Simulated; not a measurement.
According to r²SCAN in a plane-wave PAW code, ZnAu in the CsCl type structure (Pm-3m) relaxes to a = 3.149 Å. Its formation energy from the elements is -0.22 eV/atom, with no fitted shifts.

Electronic character: metallic (no gap).

Measured, for comparison: ΔH_f (eV/atom) -0.23 [temperature not stated; as given in Niraj K. Nepal, Santosh Adhikari, Bimal Neupane et al., Physical review. B. (2020), arXiv:2007.11150] against -0.22. The calculation is for a static lattice.

Symmetry was held in the r²SCAN relaxation. The references are the lowest solids computed at this level, not always the standard phases. Spin–orbit coupling is left out wherever it is not named.

Potentials: the later of the program's two PAW sets.
